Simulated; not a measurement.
# Be2H (doublet): wave-function methods side by side at distance Be1–H3 = 1.349 Å, cc-pVDZ, part 2 of 2

Gaussian basis; cc-pVDZ, core rule «outside noble gas», up to 2 orbitals frozen. The steps go on from the part before.

## (13) CASSCF and NEVPT2, 5 electrons in 9 orbitals

Contents of in.yaml:

```yaml
crystal:
  periodic: [false, false, false]
  atoms:
    - {symbol: Be, position_ang: [0.000000, 0.000000, 0.266601]}
    - {symbol: Be, position_ang: [0.000000, 0.000000, -1.881688]}
    - {symbol: H, position_ang: [0.000000, 0.000000, 1.615087]}
basis:
  gaussian: {orbitals: cc-pVDZ}
magnetization: {spin_polarized: false, initial_magnetization: 1}
correlation: {method: sc_nevpt2, electrons: outside_noble_gas, active_space: {window: {electrons: 5, orbitals: 9}, shells: [{species: Be, l: s, shell: 2}, {species: Be, l: p, shell: 2}, {species: H, l: s, shell: 1}]}}
```

The run is started by

```sh
dft run in.yaml --threads 1 --pin off --events-out ev --progress --plain --max-ram 2393MiB
```

What it wrote:

```text
Functional definition: HF
  name "HF"
  cite "Fock, Z. Phys. 61, 126 (1930) doi:10.1007/BF01340294"
  parent pbe
  exchange = exact_x
  correlation = 0
568 factors; integrals over basis functions are off by at most 2.3e-7 eV
mean field evaluation 1: about -808.5271 eV, gradient 7.7e0 eV
mean field evaluation 2: about -808.5729 eV, gradient 7.9e0 eV
mean field evaluation 4: about -809.8986 eV, gradient 1.1e0 eV
mean field evaluation 8: about -809.9424 eV, gradient 2.6e-4 eV
mean field evaluation 16: about -809.9410 eV, gradient 2.7e-1 eV
mean field -809.94239365 eV, -29.7648339679 hartree, gradient 3.0e-6 eV, S^2 0.750000; 2 other end points of the search recorded, 0 dependent functions left out
reference -809.94239365 eV, -29.7648339679 hartree; 5, 4 occupied and 28, 29 virtual orbitals, 568 factors
state -811.30897300 eV, -29.8150548327 hartree
state -811.30897300 eV, -29.8150548327 hartree; corrected -811.83404803 eV, -29.8343509842 hartree
Total energy: -811.83404803 eV, -29.8343509842 hartree
Checks for a lower state left out: starts, orbital_swaps
```

It took 2.7 s on 1 thread of Arm Neoverse V1, shared host.

From the report: 760 determinants; active occupations 1.98, 1.90, 0.98, 0.04, 0.04, 0.02, 0.01, 0.01, 0.01.

## (14) Full CI

Contents of in.yaml:

```yaml
crystal:
  periodic: [false, false, false]
  atoms:
    - {symbol: Be, position_ang: [0.000000, 0.000000, 0.266601]}
    - {symbol: Be, position_ang: [0.000000, 0.000000, -1.881688]}
    - {symbol: H, position_ang: [0.000000, 0.000000, 1.615087]}
basis:
  gaussian: {orbitals: cc-pVDZ}
magnetization: {spin_polarized: false, initial_magnetization: 1}
correlation: {method: fci, electrons: outside_noble_gas}
```

Same command.

What it wrote:

```text
Functional definition: HF
  name "HF"
  cite "Fock, Z. Phys. 61, 126 (1930) doi:10.1007/BF01340294"
  parent pbe
  exchange = exact_x
  correlation = 0
568 factors; integrals over basis functions are off by at most 2.3e-7 eV
mean field evaluation 1: about -808.5271 eV, gradient 7.7e0 eV
mean field evaluation 2: about -808.5729 eV, gradient 7.9e0 eV
mean field evaluation 4: about -809.8986 eV, gradient 1.1e0 eV
mean field evaluation 8: about -809.9424 eV, gradient 2.6e-4 eV
mean field evaluation 16: about -809.9410 eV, gradient 2.7e-1 eV
mean field -809.94239365 eV, -29.7648339679 hartree, gradient 3.0e-6 eV, S^2 0.750000; 2 other end points of the search recorded, 0 dependent functions left out
mean field evaluation 32: about -808.9837 eV, gradient 4.1e0 eV
2 core orbitals not correlated: weight in the atoms' cores, before any rotation towards them, 1.000 or more for the frozen orbitals, at most 0.000 for the correlated occupied ones
reference -809.94239365 eV, -29.7648339679 hartree; 3, 2 occupied and 28, 29 virtual orbitals, 568 factors
state -812.17591868 eV, -29.8469144989 hartree
Total energy: -812.17591868 eV, -29.8469144989 hartree
```

It took 6 s on 1 thread of Arm Neoverse V1, shared host.

From the report: 528,487 determinants, symmetry A1.

## (15) Natural occupations

Natural occupations of the FCI state about the gap (report; correlated orbitals 1 to 10): 1.953, 1.893, 0.981, 0.040, 0.040, 0.020, 0.013, 0.013, 0.013, 0.008. The count of effectively unpaired electrons, Σ n²(2 − n)², is 1.07; a single determinant of this spin has 1.

## (16) All levels against the top one

The yardstick is full CI for this spin, exact in this basis with these frozen cores. Rows without a time are mean-field rows or come out of runs for another level: lower rungs of the coupled-cluster runs, CASSCF and MRCISD of the multireference runs, or the Hartree-Fock search. The times of RCCSD(T), UCCSD(T) include forces.

Differences are taken before rounding.

```tsv
method	energy from the lowest ROHF (meV)	from FCI (meV)	time
ROHF	0.0	+2233.6	
UHF	-26.2	+2207.4	
RMP2	-1539.2	+694.4	
UMP2	-1548.5	+685.1	
CISD	-2101.9	+131.7	0.66 s
RCCSD	-2175.6	+58.0	
UCCSD	-2178.2	+55.4	
RCCSD(T)	-2215.2	+18.4	1.2 s
UCCSD(T)	-2216.0	+17.6	1.2 s
BCCD(T)	-2216.0	+17.5	0.78 s
RCCSDT	-2231.8	+1.8	
UCCSDT	-2232.0	+1.6	
RCCSDT(Q)	-2233.0	+0.6	3 s
UCCSDT(Q)	-2233.1	+0.5	3.2 s
CASSCF pair	-342.3	+1891.3	
MRCISD pair	-2127.2	+106.3	
MRCISD+Q pair	-2261.3	-27.7	0.87 s
CASSCF valence	-1366.6	+866.9	
NEVPT2 valence	-1891.7	+341.9	2.7 s
NEVPT4(SD) valence	-2156.6	+77.0	4.8 s
MRCISD valence	-2206.4	+27.2	
MRCISD+Q valence	-2225.8	+7.8	5.5 s
FCI	-2233.6	0	6 s
```

Among the levels timed on like hardware and quicker than the yardstick, those that no quicker one beats, quickest first: CISD (0.66 s, +131.7 meV); BCCD(T) (0.78 s, +17.5 meV); RCCSDT(Q) (3 s, +0.6 meV); UCCSDT(Q) (3.2 s, +0.5 meV).

Not comparable, so not listed: CASSCF and NEVPT2, 3 electrons in 3 orbitals (they don't share determinant, frozen orbitals or solution with the rows shown, or repeat one).

## (17) Outcome

The summary covers parts 1 to 2.

```
                         quantity                                                                                                               value
          FCI from the ROHF energy                                                                                                          -2.2336 eV
                    RMP2 from FCI                                                                                                          +694.4 meV
                    UMP2 from FCI                                                                                                          +685.1 meV
                   RCCSD from FCI                                                                                                           +58.0 meV
                RCCSD(T) from FCI                                                                                                           +18.4 meV
                UCCSD(T) from FCI                                                                                                           +17.6 meV
               RCCSDT(Q) from FCI                                                                                                            +0.6 meV
               UCCSDT(Q) from FCI                                                                                                            +0.5 meV
           MRCISD+Q pair from FCI                                                                                                           -27.7 meV
          NEVPT2 valence from FCI                                                                                                          +341.9 meV
      NEVPT4(SD) valence from FCI                                                                                                           +77.0 meV
levels within 1 kcal/mol (43 meV)  RCCSD(T), UCCSD(T), BCCD(T), RCCSDT, UCCSDT, RCCSDT(Q), UCCSDT(Q), MRCISD+Q pair, MRCISD valence, MRCISD+Q valence
                    T1 diagnostic                                                                                                               0.027
   effectively unpaired electrons                                                                                                                1.07
```

In words: RCCSD(T) misses by +18.4 meV, 0.8 % of the correlation energy. MRCISD+Q pair falls below full CI: the +Q correction isn't variational, and the cores differ from full CI's. One determinant dominates. Of the multireference levels listed MRCISD+Q valence comes nearest in total energy (+7.8 meV), which doesn't show that its space is the better one. These misses are within one basis, not against nature; the frozen cores of restricted and unrestricted runs differ, which can shift their rows.

Levels on UHF freeze UHF's core orbitals, full CI those of ROHF, so the U rows can settle a little off it for that reason alone.

With open shells the CI space here admits some higher excitations, so it is larger than plain CISD.

UCCSDT(Q) reaches 0.5 meV from the reference in 3.2 s, where FCI took 6 s; the quickest level in the cost chart, CISD, takes 0.66 s and misses by 131.7 meV.
